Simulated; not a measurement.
# NaC (doublet): one geometry, many settings

Aim: run NaC (doublet) at one geometry under a spread of methods and options, and see what each costs and gives.

The runs use an electronic-structure code, Gaussian basis; the settings change from run to run.

30 further runs of the same task are left out: 11 for a known fault of the program, 9 that didn't finish, 10 set aside as unsound or not needed. Runs told in other sessions of the task aren't counted.

## (1) The geometry

The geometry is a PBE0/def2-TZVP stationary point (not a proven minimum) of the parent state, kept for this charge and spin.

2 atoms, charge 0, spin multiplicity 2.

Atoms are counted from 1 here; the program's logs count them from 0.

Bond lengths: C1–Na2 2.229 Å.

## (2) CASCI(5,3)/def2-SVP

Contents of in.yaml:

```yaml
crystal:
  periodic: [false, false, false]
  atoms:
    - {symbol: C, position_ang: [0.000000, 0.000000, 0.000000]}
    - {symbol: Na, position_ang: [0.000000, 0.000000, 2.228800]}
basis:
  gaussian: {orbitals: def2-SVP}
magnetization: {spin_polarized: false, initial_magnetization: 1}
hamiltonian: {pseudopotentials: {relativity: scalar}}
correlation: {active_space: {window: {electrons: 5, orbitals: 3}, fixed_orbitals: true}}
output: {forces: true}
```

Command:

```bash
$ dft run in.yaml --threads 1 --pin off --events-out ev --progress --plain --max-ram 2393MiB
```

Log:

```text
Functional definition: HF
  name "HF"
  cite "Fock, Z. Phys. 61, 126 (1930) doi:10.1007/BF01340294"
  parent pbe
  exchange = exact_x
  correlation = 0
279 factors; integrals over basis functions are off by at most 5.1e-4 eV
mean field evaluation 1: about -5431.3281 eV, gradient 7.3e0 eV
mean field evaluation 2: about -5431.3505 eV, gradient 7.3e0 eV
mean field evaluation 4: about -5431.5771 eV, gradient 1.2e0 eV
mean field evaluation 8: about -5431.5863 eV, gradient 3.0e-3 eV
mean field evaluation 16: about -5427.4195 eV, gradient 1.7e1 eV
mean field evaluation 32: about -5431.1985 eV, gradient 4.5e0 eV
mean field evaluation 64: about -5431.3141 eV, gradient 3.9e-1 eV
mean field evaluation 96: about -5416.9176 eV, gradient 3.9e1 eV
mean field evaluation 128: about -5430.6657 eV, gradient 6.1e0 eV
mean field evaluation 160: about -5431.5858 eV, gradient 1.9e-1 eV
mean field -5431.58628383 eV, -199.6071142692 hartree, gradient 1.8e-6 eV, S^2 0.750000; 14 other end points of the search recorded, 0 dependent functions left out
reference -5431.58628383 eV, -199.6071142692 hartree; 9, 8 occupied and 20, 21 virtual orbitals, 279 factors
state -5431.58628383 eV, -199.6071142692 hartree
the calculation of the forces begins
Total energy: -5431.58628383 eV, -199.6071142692 hartree
Relativity: scalar
Atom 0 at     0.000000     0.000000     0.000000 Å, force    -0.000000     0.000000    -1.231192 eV/Å
Atom 1 at     0.000000     0.000000     2.228800 Å, force     0.000000    -0.000000     1.231192 eV/Å
Dipole moment:     0.000000     0.000000     1.565449 e Å
```

Run time: 0.45 s. Hardware: 1 thread of Arm Neoverse V1, shared host.

From the report: 1 determinant; active occupations 2.00, 2.00, 1.00. With so small a space the active step adds no correlation: the energy is the mean field's.

## (3) CCSD(T) on UHF/x2c-TZVPPall

Contents of in.yaml:

```yaml
crystal:
  periodic: [false, false, false]
  atoms:
    - {symbol: C, position_ang: [0.000000, 0.000000, 0.000000]}
    - {symbol: Na, position_ang: [0.000000, 0.000000, 2.228800]}
basis:
  gaussian: {orbitals: x2c-TZVPPall}
magnetization: {spin_polarized: true, initial_magnetization: 1}
correlation: {method: ccsd_t, electrons: outside_noble_gas, diis_vectors: 4}
scf: {omitted_lower_state_checks: [cluster_reference]}
```

Launched as before.

Log (excerpt; [...] marks lines left out):

```text
Functional definition: HF
  name "HF"
  cite "Fock, Z. Phys. 61, 126 (1930) doi:10.1007/BF01340294"
  parent pbe
[...]
483 factors; integrals over basis functions are off by at most 1.3e-3 eV
[...]
mean field -5436.29911120 eV, -199.7803074808 hartree, gradient 2.4e-6 eV, S^2 1.760523; 19 other end points of the search recorded, 0 dependent functions left out
6 core orbitals not correlated: weight in the atoms' cores, before any rotation towards them, 1.000 or more for the frozen orbitals, at most 0.000 for the correlated occupied ones
reference -5436.29911120 eV, -199.7803074808 hartree; 3, 2 occupied and 54, 55 virtual orbitals, 483 factors
second order -2.37537078 eV of doubles, -0.00000000 eV of singles
cycle   1  -2.77213629 eV  change   -4.0e-1 eV  update   5.8e-2
[...]
cycle  34  -3.13983351 eV  change   -9.3e-7 eV  update   7.5e-7
perturbative correction -0.28921332 eV, -0.0106283934 hartree
WARN: the results are in doubt because among natural orbitals full CI differs from the method by +0.957 eV
Total energy: -5439.72815803 eV, -199.9063226274 hartree
Relativity: scalar
In doubt: among natural orbitals full CI differs from the method by +0.957 eV
Checks for a lower state left out: cluster_reference
```

Wall time 6.5 s (1 thread of Arm Neoverse V1, shared host).

From the report: ⟨S²⟩ of the determinant 1.761 (pure doublet: 0.75); correlation -3.4290 eV; T1 0.020; largest double amplitude 0.18. The determinant of CCSD(T) (⟨S²⟩ 1.76) is far from a pure spin state, so its energy mixes those of several spin states; high orders of coupled cluster remove much of that, low ones don't. Mind the lines of doubt at the end of the log.

## (4) CCSDT on UHF/STO-3G

Contents of in.yaml:

```yaml
crystal:
  periodic: [false, false, false]
  atoms:
    - {symbol: C, position_ang: [0.000000, 0.000000, 0.000000]}
    - {symbol: Na, position_ang: [0.000000, 0.000000, 2.228800]}
basis:
  gaussian: {orbitals: STO-3G}
magnetization: {spin_polarized: true, initial_magnetization: 1}
correlation: {method: ccsdt, electrons: outside_noble_gas}
accuracy: high
```

Same command.

Log (excerpt; [...] marks lines left out):

```text
Functional definition: HF
  name "HF"
  cite "Fock, Z. Phys. 61, 126 (1930) doi:10.1007/BF01340294"
  parent pbe
[...]
224 factors; integrals over basis functions are off by at most 7.8e-9 eV
[...]
mean field -5360.37886706 eV, -196.9902899693 hartree, gradient 2.2e-8 eV, S^2 1.639956; 17 other end points of the search recorded, 0 dependent functions left out
determinant -5360.37886706 eV, -196.9902899693 hartree, with singles and doubles -5361.07327957 eV, -197.0158091583 hartree
determinant -5360.33604603 eV, -196.9887163255 hartree, with singles and doubles -5360.98717496 eV, -197.0126448722 hartree
determinant -5360.09929566 eV, -196.9800159096 hartree, with singles and doubles -5359.36863107 eV, -196.9531644814 hartree
determinant -5358.17690137 eV, -196.9093692227 hartree, with singles and doubles -5358.95859954 eV, -196.9380961005 hartree
determinant -5360.37886706 eV, -196.9902899693 hartree, with singles and doubles -5360.61753711 eV, -196.9990609317 hartree
determinant -5360.33604603 eV, -196.9887163255 hartree, with singles and doubles -5361.96828743 eV, -197.0487000904 hartree
determinant -5360.09929566 eV, -196.9800159096 hartree, with no singles and doubles
determinant -5358.17690137 eV, -196.9093692227 hartree, with singles and doubles -5359.30289564 eV, -196.9507487487 hartree
determinant -5359.62548791 eV, -196.9626037961 hartree, with singles and doubles -5360.61883632 eV, -196.9991086769 hartree
6 core orbitals not correlated: weight in the atoms' cores, before any rotation towards them, 1.000 or more for the frozen orbitals, at most 0.000 for the correlated occupied ones
reference -5360.37886706 eV, -196.9902899693 hartree; 3, 2 occupied and 5, 6 virtual orbitals, 224 factors
second order -0.25775055 eV of doubles, -0.00000000 eV of singles
cycle   1  -0.36735510 eV  change   -1.1e-1 eV  update   5.1e-2
[...]
cycle 145  -0.25499305 eV  change   1.0e-10 eV  update  3.5e-11
Total energy: -5360.63386012 eV, -196.9996607912 hartree
```

Run time: 1.7 s. Hardware: 1 thread of Arm Neoverse V1, shared host.

From the report: ⟨S²⟩ of the determinant 1.640 (pure doublet: 0.75); correlation -0.2550 eV; T1 0.314; largest double amplitude 0.20. The determinant of CCSDT (⟨S²⟩ 1.64) is far from a pure spin state, so its energy mixes those of several spin states; high orders of coupled cluster remove much of that, low ones don't.

## (5) HF (UHF)/pcseg-2

Contents of in.yaml:

```yaml
crystal:
  periodic: [false, false, false]
  atoms:
    - {symbol: C, position_ang: [0.000000, 0.000000, 0.000000]}
    - {symbol: Na, position_ang: [0.000000, 0.000000, 2.228800]}
basis:
  gaussian: {orbitals: pcseg-2}
magnetization: {spin_polarized: true, initial_magnetization: 1}
hamiltonian: {xc: hf}
accuracy: high
output: {forces: true, orbitals: {seedname: orbitals}}
```

Same command.

Log (excerpt; [...] marks lines left out):

```text
Functional definition: HF
  name "HF"
  cite "Fock, Z. Phys. 61, 126 (1930) doi:10.1007/BF01340294"
  parent pbe
[...]
721 factors; integrals over basis functions are off by at most 3.5e-9 eV
[...]
mean field -5429.97206308 eV, -199.5477927511 hartree, gradient 1.9e-8 eV, S^2 1.756662; 9 other end points of the search recorded, 0 dependent functions left out
[...]
reference -5429.97206308 eV, -199.5477927511 hartree; 9, 8 occupied and 40, 41 virtual orbitals, 721 factors
Total energy: -5429.97206308 eV, -199.5477927511 hartree
Atom 0 at     0.000000     0.000000     0.000000 Å, force    -0.000000     0.000000    -0.299823 eV/Å
Atom 1 at     0.000000     0.000000     2.228800 Å, force     0.000000    -0.000000     0.299823 eV/Å
Dipole moment:     0.000000    -0.020471     1.750957 e Å
```

Wall time 1.6 s (1 thread of Arm Neoverse V1, shared host).

From the report: ⟨S²⟩ of the determinant 1.757 (pure doublet: 0.75). The determinant of HF (⟨S²⟩ 1.76) is far from a pure spin state, so its energy mixes those of several spin states; that is harmless only where they are near-degenerate.

## (6) MRCISD+Q(5,7)/STO-3G

Contents of in.yaml:

```yaml
crystal:
  periodic: [false, false, false]
  atoms:
    - {symbol: C, position_ang: [0.000000, 0.000000, 0.000000]}
    - {symbol: Na, position_ang: [0.000000, 0.000000, 2.228800]}
basis:
  gaussian: {orbitals: STO-3G, point_charges: [{charge: -1.00, position_ang: [3.420, -0.346, 0.329]}]}
magnetization: {spin_polarized: false, initial_magnetization: 1}
correlation: {method: fic_mrcisd_q, electrons: outside_noble_gas, active_space: {window: {electrons: 5, orbitals: 7}}}
scf: {lower_state_search: full}
```

Same command.

Log (excerpt; [...] marks lines left out):

```text
Functional definition: HF
  name "HF"
  cite "Fock, Z. Phys. 61, 126 (1930) doi:10.1007/BF01340294"
  parent pbe
[...]
144 factors; integrals over basis functions are off by at most 3.5e-4 eV
[...]
mean field -5359.38925051 eV, -196.9539222317 hartree, gradient 7.8e-6 eV, S^2 0.750000; 10 other end points of the search recorded, 0 dependent functions left out
reference -5359.38925051 eV, -196.9539222317 hartree; 9, 8 occupied and 5, 6 virtual orbitals, 144 factors
state -5360.46393152 eV, -196.9934160306 hartree
contracted CI cycle   1: correlation 0.00000000 eV, 0.0000000000 hartree, residual 5.78e-1 eV
contracted CI cycle   2: correlation -0.01280688 eV, -0.0004706440 hartree, residual 9.91e-2 eV
contracted CI cycle   3: correlation -0.01316167 eV, -0.0004836825 hartree, residual 2.20e-2 eV
contracted CI cycle   4: correlation -0.01317639 eV, -0.0004842233 hartree, residual 2.71e-3 eV
contracted CI cycle   5: correlation -0.01317656 eV, -0.0004842298 hartree, residual 4.83e-4 eV
state -5360.46393152 eV, -196.9934160306 hartree; corrected -5360.47711660 eV, -196.9939005730 hartree
Total energy: -5360.47711660 eV, -196.9939005730 hartree
```

Wall time 2 s (1 thread of Arm Neoverse V1, shared host).

From the report: 735 determinants; active occupations 1.96, 1.93, 1.00, 0.06, 0.05, 0.00, 0.00.

## (7) CISD/cc-pVTZ

Contents of in.yaml:

```yaml
crystal:
  periodic: [false, false, false]
  atoms:
    - {symbol: C, position_ang: [0.000000, 0.000000, 0.000000]}
    - {symbol: Na, position_ang: [0.000000, 0.000000, 2.228800]}
basis:
  gaussian: {orbitals: cc-pVTZ}
magnetization: {spin_polarized: false, initial_magnetization: 1}
correlation: {active_space: {ras: {orbitals: [8, 1, 55], electrons: 17, max_holes: 2, max_particles: 2}, fixed_orbitals: true}}
output: {forces: true}
```

Same command.

Log (excerpt; [...] marks lines left out):

```text
Functional definition: HF
  name "HF"
  cite "Fock, Z. Phys. 61, 126 (1930) doi:10.1007/BF01340294"
  parent pbe
[...]
367 factors; integrals over basis functions are off by at most 1.3e-3 eV
[...]
mean field -5429.07067124 eV, -199.5146672116 hartree, gradient 1.9e-6 eV, S^2 0.750000; 14 other end points of the search recorded, 0 dependent functions left out
reference -5429.07067124 eV, -199.5146672116 hartree; 9, 8 occupied and 55, 56 virtual orbitals, 367 factors
state -5433.21430442 eV, -199.6669429224 hartree
[...]
Total energy: -5433.21430442 eV, -199.6669429224 hartree
Atom 0 at     0.000000     0.000000     0.000000 Å, force    -0.000000     0.000000    -1.155983 eV/Å
Atom 1 at     0.000000     0.000000     2.228800 Å, force     0.000000    -0.000000     1.155983 eV/Å
Dipole moment:     0.000000    -0.000000     1.368223 e Å
```

Run time: 53 s. Hardware: 1 thread of Arm Neoverse V1, shared host; peak memory 0.67 GiB.

From the report: 134,254 determinants.

## (8) All runs side by side

 † marks a result that the program doubts.

```
                                       level         correlated  functions  energy (eV)    time
        CASCI(5,3)/def2-SVP (relativity set)                            29   -5431.5863  0.45 s
               CCSD(T) on UHF/x2c-TZVPPall †  outside noble gas         63   -5439.7282   6.5 s
                         CCSDT on UHF/STO-3G  outside noble gas         14   -5360.6339   1.7 s
                            HF (UHF)/pcseg-2                            49   -5429.9721   1.6 s
MRCISD+Q(5,7)/STO-3G (beside a point charge)  outside noble gas         14   -5360.4771     2 s
                                CISD/cc-pVTZ                all         64   -5433.2143    53 s
```

## (9) Outcome

```
quantity                                         value
    runs                                             6
quickest  CASCI(5,3)/def2-SVP (relativity set), 0.45 s
 slowest                            CISD/cc-pVTZ, 53 s
```

**Reading.** Total energies in different bases, with other cores or another treatment of relativity can't be set against each other. CISD/cc-pVTZ took 117 times as long as CASCI(5,3)/def2-SVP (relativity set); the jobs differ in more than the method.
